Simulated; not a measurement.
# CSi₂: geometry and frequencies at several levels

Aim: geometry and frequencies at several levels, for CSi₂, with the cost of each level.

Computed with an electronic-structure code (the levels named in each step, unless a step's input says otherwise).

### 1 Starting point

Bond lengths: Si1–C2 1.742 Å, C2–Si3 1.742 Å. Angles: Si1–C2–Si3 180.0°.

Coordinates:

```xyz
3

Si    0.0000    0.0000   -1.7418
C     0.0000    0.0000    0.0000
Si    0.0000    0.0000    1.7418
```

### 2 A rough first relaxation, PBE-D4/def2-SVP

Contents of input.yaml:

```yaml
crystal:
  periodic: [false, false, false]
  atoms:
    - { symbol: Si, position_ang: [0.0, 0.0, -1.74177] }
    - { symbol: C, position_ang: [0.0, 0.0, 1.0e-05] }
    - { symbol: Si, position_ang: [0.0, 0.0, 1.74176] }
basis:
  gaussian: { orbitals: def2-SVP }
hamiltonian:
  xc: pbe
  dispersion: d4
relax:
  f_tol: 0.03
  max_steps: 200
```

On the command line:

```bash
dft run input.yaml --threads 2 --pin off --max-ram 5120MiB --backend cpu --events-out ev --progress --plain --runs-dir out
```

The runs that follow: Relaxation, HF/STO-3G; Frequencies, HF/STO-3G; Relaxation, HF/6-31G*; Frequencies, HF/6-31G*; Relaxation, LDA/def2-SVP; Frequencies, LDA/def2-SVP; Relaxation, PBE-D4/def2-SVP; Frequencies, PBE-D4/def2-SVP; Relaxation, PBE0-D4/def2-TZVPP; Relaxation, MP2/def2-TZVPP; Frequencies, MP2/def2-TZVPP.

**Question.** What will these runs give? Wanted: Si1–C2 at MP2/def2-TZVPP; C2–Si3 at MP2/def2-TZVPP; frequencies at MP2/def2-TZVPP.

**Answer**, as computed:

```
                     quantity             value
     Si1–C2 at MP2/def2-TZVPP           1.699 Å
     C2–Si3 at MP2/def2-TZVPP           1.699 Å
frequencies at MP2/def2-TZVPP  -79 to 1389 cm⁻¹
```

In words: The Si–C distance spreads over 0.102 Å, from HF/STO-3G (shortest) to PBE-D4/def2-SVP. The geometry at MP2/def2-TZVPP gives a rotational constant B of 3127.9 MHz for the commonest isotopes; measured is 64074.3 MHz (“Discovery of SiCSi in IRC+10216: A missing link between gas and dust carriers of SiC bonds”, 2015, arxiv:1505.01633), a miss of -95.1 %. So large a miss can be the level of theory's own, or it may mean another phase, state or a wrong row. Ground-state constants hold zero-point motion. The misses by level: HF/STO-3G -94.6 % (1.9 s); HF/6-31G* -94.9 % (6.5 s); LDA/def2-SVP -95.1 % (4.2 s); PBE-D4/def2-SVP -95.2 % (4 s); PBE0-D4/def2-TZVPP -95.0 % (21 s); MP2/def2-TZVPP -95.1 % (32 s). An imaginary mode remains, so this geometry is a saddle point.

**Sources of the measured values.**

From “Discovery of SiCSi in IRC+10216: A missing link between gas and dust carriers of SiC bonds”, 2015, arxiv:1505.01633, for the gas of CSi2: rotational constant 64074.3 ± 0.0044 MHz.

Run times: 12 timed runs behind this (inputs of 3 atoms) needed 0.42 to 13 s of wall time each (median 1.6 s), on 2 threads of Intel Xeon 6975P-C (Granite Rapids). Of these: LDA/def2-SVP relaxation, 0.77 s; PBE-D4/def2-SVP relaxation, 0.88 s; LDA/def2-SVP vibrational analysis, 1.6 s; PBE0-D4/def2-TZVPP relaxation, 3.9 s; MP2/def2-TZVPP relaxation, 6.9 s; MP2/def2-TZVPP vibrational analysis, 13 s. Each time covers all that its run computed. The hosts were shared, and the program was a development build.
